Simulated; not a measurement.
# PH2+ (triplet): one geometry, many settings at scale of all distances = 1.133

What do other methods and options give for PH2+ (triplet) at this geometry, and how long do they take?

The runs use an electronic-structure code, Gaussian basis; the settings change from run to run.

10 further runs of the same task are left out: 5 that didn't finish, 5 set aside as unsound or not needed.

### 1 The geometry

The geometry derives from a PBE0/def2-TZVP stationary point (not a proven minimum). All distances are scaled together.

3 atoms, charge 1, spin multiplicity 3.

Atoms are counted from 1 here; the program's logs count them from 0.

Bond lengths: P1–H2 1.604 Å, P1–H3 1.604 Å. Angles: H2–P1–H3 122.2°.

### 2 CISDT/STO-3G

in.yaml

```yaml
crystal:
  periodic: [false, false, false]
  atoms:
    - {symbol: P, position_ang: [0.000000, -0.047374, 0.000000]}
    - {symbol: H, position_ang: [0.000000, 0.727898, -1.404600]}
    - {symbol: H, position_ang: [0.000000, 0.727898, 1.404600]}
basis:
  gaussian: {orbitals: STO-3G}
total_charge: 1
magnetization: {spin_polarized: false, initial_magnetization: 2}
correlation: {active_space: {ras: {orbitals: [7, 2, 2], electrons: 16, max_holes: 3, max_particles: 3}, fixed_orbitals: true}}
```

Run with:

```bash
> dft run in.yaml --threads 1 --pin off --events-out ev --progress --plain --max-ram 2393MiB
```

Output:

```text
Functional definition: HF
  name "HF"
  cite "Fock, Z. Phys. 61, 126 (1930) doi:10.1007/BF01340294"
  parent pbe
  exchange = exact_x
  correlation = 0
115 factors; integrals over basis functions are off by at most 1.5e-5 eV
mean field evaluation 1: about -9190.0598 eV, gradient 3.5e0 eV
mean field evaluation 2: about -9190.0594 eV, gradient 3.5e0 eV
mean field evaluation 4: about -9190.2959 eV, gradient 1.9e-1 eV
mean field evaluation 8: about -9190.2965 eV, gradient 1.8e-6 eV
mean field -9190.29646437 eV, -337.7371656588 hartree, gradient 1.8e-6 eV, S^2 2.000000; 0 other end points of the search recorded, 0 dependent functions left out
reference -9190.29646437 eV, -337.7371656588 hartree; 9, 7 occupied and 2, 4 virtual orbitals, 115 factors
state -9191.78181069 eV, -337.7917511293 hartree
Total energy: -9191.78181069 eV, -337.7917511293 hartree
```

It took 0.51 s on 1 thread of Arm Neoverse V1, shared host.

From the report: 2,398 determinants.

### 3 CASCI(4,3)/def2-SVPD

in.yaml

```yaml
crystal:
  periodic: [false, false, false]
  atoms:
    - {symbol: P, position_ang: [0.000000, -0.047374, 0.000000]}
    - {symbol: H, position_ang: [0.000000, 0.727898, -1.404600]}
    - {symbol: H, position_ang: [0.000000, 0.727898, 1.404600]}
basis:
  gaussian: {orbitals: def2-SVPD, point_charges: [{charge: -0.50, position_ang: [3.242, -0.041, 0.345]}]}
total_charge: 1
magnetization: {spin_polarized: false, initial_magnetization: 2}
correlation: {active_space: {window: {electrons: 4, orbitals: 3}, fixed_orbitals: true, states: [{multiplicity: 3, weights: [1, 0.5, 1]}], root: 2}}
```

Same command.

Output:

```text
Functional definition: HF
  name "HF"
  cite "Fock, Z. Phys. 61, 126 (1930) doi:10.1007/BF01340294"
  parent pbe
  exchange = exact_x
  correlation = 0
617 factors; integrals over basis functions are off by at most 1.3e-7 eV
mean field evaluation 1: about -9291.4562 eV, gradient 6.7e0 eV
mean field evaluation 2: about -9291.4560 eV, gradient 6.7e0 eV
mean field evaluation 4: about -9291.9130 eV, gradient 5.9e-1 eV
mean field evaluation 8: about -9291.9200 eV, gradient 6.2e-4 eV
mean field -9291.91997007 eV, -341.4717606104 hartree, gradient 1.1e-6 eV, S^2 2.000000; 0 other end points of the search recorded, 0 dependent functions left out
reference -9291.91997007 eV, -341.4717606104 hartree; 9, 7 occupied and 31, 33 virtual orbitals, 617 factors
state -9291.91997007 eV, -341.4717606104 hartree
state -9286.38597529 eV, -341.2683900533 hartree
state -9284.89368857 eV, -341.2135495278 hartree
Total energy: -9284.89368857 eV, -341.2135495278 hartree
```

Run time: 0.21 s. Hardware: 1 thread of Arm Neoverse V1, shared host.

From the report: 9 determinants; active occupations (of the averaged states) 1.40, 1.40, 1.20.

### 4 BCCD(T) on UHF/6-31G*

in.yaml

```yaml
crystal:
  periodic: [false, false, false]
  atoms:
    - {symbol: P, position_ang: [0.000000, -0.047374, 0.000000]}
    - {symbol: H, position_ang: [0.000000, 0.727898, -1.404600]}
    - {symbol: H, position_ang: [0.000000, 0.727898, 1.404600]}
basis:
  gaussian: {orbitals: "6-31G*"}
total_charge: 1
magnetization: {spin_polarized: true, initial_magnetization: 2}
correlation: {method: bccd_t, electrons: outside_noble_gas}
accuracy: high
scf: {lower_state_search: off}
output: {forces: true}
```

Launched as before.

Output, shortened:

```text
Functional definition: HF
  name "HF"
  cite "Fock, Z. Phys. 61, 126 (1930) doi:10.1007/BF01340294"
  parent pbe
[...]
386 factors; integrals over basis functions are off by at most 3.8e-9 eV
[...]
mean field -9291.99236508 eV, -341.4744210782 hartree, gradient 8.4e-8 eV, S^2 2.005464; 0 other end points of the search recorded, 0 dependent functions left out
5 core orbitals not correlated: weight in the atoms' cores, before any rotation towards them, 1.000 or more for the frozen orbitals, at most 0.000 for the correlated occupied ones
reference -9291.99236508 eV, -341.4744210782 hartree; 4, 2 occupied and 14, 16 virtual orbitals, 386 factors
second order -1.95442374 eV of doubles, -0.00000000 eV of singles
cycle   1  -2.39441430 eV  change   -4.4e-1 eV  update   5.6e-2
[...]
cycle  24  -2.60374385 eV  change   1.3e-10 eV  update  1.4e-10
perturbative correction -0.06779460 eV, -0.0024914057 hartree
[...]
Total energy: -9294.66390353 eV, -341.5725983054 hartree
Atom 0 at     0.000000    -0.047374     0.000000 Å, force    -0.000000     2.419454     0.000000 eV/Å
Atom 1 at     0.000000     0.727898    -1.404600 Å, force     0.000000    -1.209727     2.243437 eV/Å
Atom 2 at     0.000000     0.727898     1.404600 Å, force     0.000000    -1.209727    -2.243437 eV/Å
Dipole moment:    -0.000000     0.149225     0.000000 e Å
Checks for a lower state left out: starts, cluster_reference, orbital_swaps, neighbouring_geometries, increment
```

It took 0.87 s on 1 thread of Arm Neoverse V1, shared host.

From the report: ⟨S²⟩ of the determinant 2.005 (pure triplet: 2.00); correlation -2.6715 eV; largest double amplitude 0.07.

### 5 BCCD on UHF/cc-pVDZ

in.yaml

```yaml
crystal:
  periodic: [false, false, false]
  atoms:
    - {symbol: P, position_ang: [0.000000, -0.047374, 0.000000]}
    - {symbol: H, position_ang: [0.000000, 0.727898, -1.404600]}
    - {symbol: H, position_ang: [0.000000, 0.727898, 1.404600]}
basis:
  gaussian: {orbitals: cc-pVDZ}
total_charge: 1
magnetization: {spin_polarized: true, initial_magnetization: 2}
correlation: {method: bccd, electrons: outside_noble_gas}
scf: {lower_state_search: off}
```

Launched as before.

Output, shortened:

```text
Functional definition: HF
  name "HF"
  cite "Fock, Z. Phys. 61, 126 (1930) doi:10.1007/BF01340294"
  parent pbe
[...]
280 factors; integrals over basis functions are off by at most 1.1e-3 eV
[...]
mean field -9292.77229381 eV, -341.5030829303 hartree, gradient 1.8e-6 eV, S^2 2.006354; 0 other end points of the search recorded, 0 dependent functions left out
5 core orbitals not correlated: weight in the atoms' cores, before any rotation towards them, 1.000 or more for the frozen orbitals, at most 0.000 for the correlated occupied ones
reference -9292.77229381 eV, -341.5030829303 hartree; 4, 2 occupied and 19, 21 virtual orbitals, 280 factors
second order -2.28712059 eV of doubles, -0.00000000 eV of singles
cycle   1  -2.76178042 eV  change   -4.7e-1 eV  update   5.5e-2
[...]
cycle  10  -2.96769043 eV  change   -4.4e-6 eV  update   3.0e-6
Total energy: -9295.73998425 eV, -341.6121435422 hartree
Checks for a lower state left out: stability, starts, cluster_reference, orbital_swaps, neighbouring_geometries, increment
```

Wall time 0.39 s (1 thread of Arm Neoverse V1, shared host).

From the report: ⟨S²⟩ of the determinant 2.006 (pure triplet: 2.00); correlation -2.9677 eV; largest double amplitude 0.06.

### 6 NEVPT4(SD)(2,5)/6-31++G**

in.yaml

```yaml
crystal:
  periodic: [false, false, false]
  atoms:
    - {symbol: P, position_ang: [0.000000, -0.047374, 0.000000]}
    - {symbol: H, position_ang: [0.000000, 0.727898, -1.404600]}
    - {symbol: H, position_ang: [0.000000, 0.727898, 1.404600]}
basis:
  gaussian: {orbitals: "6-31++G**"}
total_charge: 1
magnetization: {spin_polarized: false, initial_magnetization: 2}
correlation: {method: fic_nevpt4_sd, electrons: outside_noble_gas, active_space: {window: {electrons: 2, orbitals: 5}}}
```

Launched as before.

Output:

```text
Functional definition: HF
  name "HF"
  cite "Fock, Z. Phys. 61, 126 (1930) doi:10.1007/BF01340294"
  parent pbe
  exchange = exact_x
  correlation = 0
312 factors; integrals over basis functions are off by at most 7.8e-4 eV
mean field evaluation 1: about -9291.6382 eV, gradient 7.3e0 eV
mean field evaluation 2: about -9291.6412 eV, gradient 7.3e0 eV
mean field evaluation 4: about -9292.1195 eV, gradient 5.6e-1 eV
mean field evaluation 8: about -9292.1256 eV, gradient 4.1e-4 eV
mean field -9292.12560388 eV, -341.4793175137 hartree, gradient 1.4e-6 eV, S^2 2.000000; 0 other end points of the search recorded, 0 dependent functions left out
reference -9292.12560388 eV, -341.4793175137 hartree; 9, 7 occupied and 26, 28 virtual orbitals, 312 factors
state -9292.21918217 eV, -341.4827564525 hartree
state -9292.21918217 eV, -341.4827564525 hartree; corrected -9294.93985413 eV, -341.5827393026 hartree
WARN: 1 active orbitals are nearly empty or full. The corrections depend on them more than the energy does, and are more stable in an active space without them
Total energy: -9294.93985413 eV, -341.5827393026 hartree
```

Run time: 0.84 s. Hardware: 1 thread of Arm Neoverse V1, shared host.

From the report: 12 determinants; active occupations 1.00, 1.00, 0.00, 0.00, 0.00. The report marks this result as in doubt.

### 7 BCCD on UHF/cc-pVDZ

in.yaml

```yaml
crystal:
  periodic: [false, false, false]
  atoms:
    - {symbol: P, position_ang: [0.000000, -0.047374, 0.000000]}
    - {symbol: H, position_ang: [0.000000, 0.727898, -1.404600]}
    - {symbol: H, position_ang: [0.000000, 0.727898, 1.404600]}
basis:
  gaussian: {orbitals: cc-pVDZ}
total_charge: 1
magnetization: {spin_polarized: true, initial_magnetization: 2}
correlation: {method: bccd, electrons: outside_noble_gas}
accuracy: high
scf: {omitted_lower_state_checks: [cluster_reference]}
```

The command is unchanged.

Output, shortened:

```text
Functional definition: HF
  name "HF"
  cite "Fock, Z. Phys. 61, 126 (1930) doi:10.1007/BF01340294"
  parent pbe
[...]
540 factors; integrals over basis functions are off by at most 3.8e-9 eV
[...]
mean field -9292.77230528 eV, -341.5030833519 hartree, gradient 3.0e-8 eV, S^2 2.006354; 0 other end points of the search recorded, 0 dependent functions left out
5 core orbitals not correlated: weight in the atoms' cores, before any rotation towards them, 1.000 or more for the frozen orbitals, at most 0.000 for the correlated occupied ones
reference -9292.77230528 eV, -341.5030833519 hartree; 4, 2 occupied and 19, 21 virtual orbitals, 540 factors
second order -2.28715040 eV of doubles, -0.00000000 eV of singles
cycle   1  -2.76178958 eV  change   -4.7e-1 eV  update   5.5e-2
[...]
cycle  22  -2.96769646 eV  change   3.2e-10 eV  update  2.2e-10
Total energy: -9295.74000175 eV, -341.6121441853 hartree
Checks for a lower state left out: cluster_reference
```

Wall time 0.75 s (1 thread of Arm Neoverse V1, shared host).

From the report: ⟨S²⟩ of the determinant 2.006 (pure triplet: 2.00); correlation -2.9677 eV; largest double amplitude 0.06.

### 8 MP2 on UHF/cc-pVDZ

Edit in.yaml of step 7 so:

```diff
@@ -10,4 +10,3 @@
 magnetization: {spin_polarized: true, initial_magnetization: 2}
-correlation: {method: bccd, electrons: outside_noble_gas}
-accuracy: high
-scf: {omitted_lower_state_checks: [cluster_reference]}
+correlation: {method: mp2, electrons: outside_noble_gas}
+scf: {lower_state_search: full}
```

Same command.

Output:

```text
Functional definition: HF
  name "HF"
  cite "Fock, Z. Phys. 61, 126 (1930) doi:10.1007/BF01340294"
  parent pbe
  exchange = exact_x
  correlation = 0
280 factors; integrals over basis functions are off by at most 1.1e-3 eV
mean field evaluation 1: about -9292.2965 eV, gradient 6.1e0 eV
mean field evaluation 2: about -9292.2974 eV, gradient 6.1e0 eV
mean field evaluation 4: about -9292.7621 eV, gradient 6.7e-1 eV
mean field evaluation 8: about -9292.7723 eV, gradient 1.5e-3 eV
mean field evaluation 16: about -9292.6828 eV, gradient 1.5e0 eV
mean field evaluation 32: about -9292.7720 eV, gradient 5.4e-2 eV
mean field -9292.77229381 eV, -341.5030829303 hartree, gradient 1.8e-6 eV, S^2 2.006354; 2 other end points of the search recorded, 0 dependent functions left out
5 core orbitals not correlated: weight in the atoms' cores, before any rotation towards them, 1.000 or more for the frozen orbitals, at most 0.000 for the correlated occupied ones
reference -9292.77229381 eV, -341.5030829303 hartree; 4, 2 occupied and 19, 21 virtual orbitals, 280 factors
second order -2.28712059 eV of doubles, -0.00000000 eV of singles
Total energy: -9295.05941440 eV, -341.5871330618 hartree
```

It took 0.18 s on 1 thread of Arm Neoverse V1, shared host.

From the report: ⟨S²⟩ of the determinant 2.006 (pure triplet: 2.00).

### 9 CCSDT on ROHF/cc-pVDZ

Edit in.yaml of step 8 so:

```diff
@@ -9,4 +9,3 @@
 total_charge: 1
-magnetization: {spin_polarized: true, initial_magnetization: 2}
-correlation: {method: mp2, electrons: outside_noble_gas}
-scf: {lower_state_search: full}
+magnetization: {spin_polarized: false, initial_magnetization: 2}
+correlation: {method: ccsdt, electrons: outside_noble_gas}
```

The command is unchanged.

Output, shortened:

```text
Functional definition: HF
  name "HF"
  cite "Fock, Z. Phys. 61, 126 (1930) doi:10.1007/BF01340294"
  parent pbe
[...]
499 factors; integrals over basis functions are off by at most 8.4e-8 eV
[...]
mean field -9292.69794098 eV, -341.5003505140 hartree, gradient 1.1e-6 eV, S^2 2.000000; 0 other end points of the search recorded, 0 dependent functions left out
5 core orbitals not correlated: weight in the atoms' cores, before any rotation towards them, 1.000 or more for the frozen orbitals, at most 0.000 for the correlated occupied ones
reference -9292.69794098 eV, -341.5003505140 hartree; 4, 2 occupied and 19, 21 virtual orbitals, 499 factors
second order -2.31445113 eV of doubles, -0.04939184 eV of singles
cycle   1  -2.83136696 eV  change   -4.7e-1 eV  update   5.9e-2
[...]
cycle  14  -3.14154062 eV  change    4.9e-7 eV  update   2.5e-7
Total energy: -9295.83948160 eV, -341.6158000024 hartree
```

Run time: 1.2 s. Hardware: 1 thread of Arm Neoverse V1, shared host.

From the report: correlation -3.1415 eV; T1 0.021; largest double amplitude 0.07.

### 10 CCSD/6-31G*

Edit in.yaml of step 9 so:

```diff
@@ -7,5 +7,8 @@
 basis:
-  gaussian: {orbitals: cc-pVDZ}
+  gaussian: {orbitals: "6-31G*"}
 total_charge: 1
 magnetization: {spin_polarized: false, initial_magnetization: 2}
-correlation: {method: ccsdt, electrons: outside_noble_gas}
+hamiltonian: {xc: {name: r2SCAN}}
+correlation: {method: ccsd, electrons: all}
+accuracy: high
+scf: {lower_state_search: full}
```

Launched as before.

Output, shortened:

```text
Functional definition: r2SCAN
  name "r2SCAN"
  cite "Furness, Kaplan, Ning, Perdew & Sun, J. Phys. Chem. Lett. 11, 8208 (2020) doi:10.1021/acs.jpclett.0c02405"
  cite "Furness, Kaplan, Ning, Perdew & Sun, J. Phys. Chem. Lett. 11, 9248 (2020) doi:10.1021/acs.jpclett.0c03077"
  parent r2scan
[...]
386 factors; integrals over basis functions are off by at most 3.8e-9 eV
[...]
mean field -9307.57195430 eV, -342.0469604217 hartree, gradient 4.1e-9 eV, S^2 2.000000; 5 other end points of the search recorded, 0 dependent functions left out
reference -9291.77912463 eV, -341.4665846361 hartree; 9, 7 occupied and 14, 16 virtual orbitals, 386 factors
second order -2.36466228 eV of doubles, -0.15953847 eV of singles
cycle   1  -2.90538418 eV  change   -3.8e-1 eV  update   5.0e-2
[...]
cycle  20  -3.08096070 eV  change  -8.7e-10 eV  update   1.6e-9
Total energy: -9294.86008533 eV, -341.5798078535 hartree
```

Wall time 8.5 s (1 thread of Arm Neoverse V1, shared host).

From the report: correlation -3.0810 eV; T1 0.009; largest double amplitude 0.07. The orbitals are Kohn-Sham ones, so correlation energy and T1 don't compare with those on Hartree-Fock orbitals.

### 11 The runs in one table

Where basis and cores are those of an earlier FCI/cc-pVDZ run (-9295.8421 eV), and the state is the same kind, the miss against it is given. † marks a result that the program doubts.

```
                                                                     level         correlated  functions  energy (eV)  from FCI (meV)    time
                                                              CISDT/STO-3G                all         11   -9191.7818                  0.51 s
CASCI(4,3)/def2-SVPD (excited root 2 of an average, beside a point charge)                            40   -9284.8937                  0.21 s
                                                     BCCD(T) on UHF/6-31G*  outside noble gas         23   -9294.6639                  0.87 s
                                                       BCCD on UHF/cc-pVDZ  outside noble gas         28   -9295.7400           102.1  0.39 s
                                               NEVPT4(SD)(2,5)/6-31++G** †  outside noble gas         35   -9294.9399                  0.84 s
                                                       BCCD on UHF/cc-pVDZ  outside noble gas         28   -9295.7400           102.1  0.75 s
                                                        MP2 on UHF/cc-pVDZ  outside noble gas         28   -9295.0594           782.7  0.18 s
                                                     CCSDT on ROHF/cc-pVDZ  outside noble gas         28   -9295.8395             2.6   1.2 s
                                          CCSD/6-31G* (on r2SCAN orbitals)                all         23   -9294.8601                   8.5 s
```

### 12 What came out

```
quantity                                    value
    runs                                        9
quickest               MP2 on UHF/cc-pVDZ, 0.18 s
 slowest  CCSD/6-31G* (on r2SCAN orbitals), 8.5 s
```

In words: Total energies in different bases, with other cores or another treatment of relativity can't be set against each other. CCSD/6-31G* (on r2SCAN orbitals) took 47 times as long as MP2 on UHF/cc-pVDZ; the jobs differ in more than the method. Among the correlated runs with a miss given, it spans +3 to +783 meV.
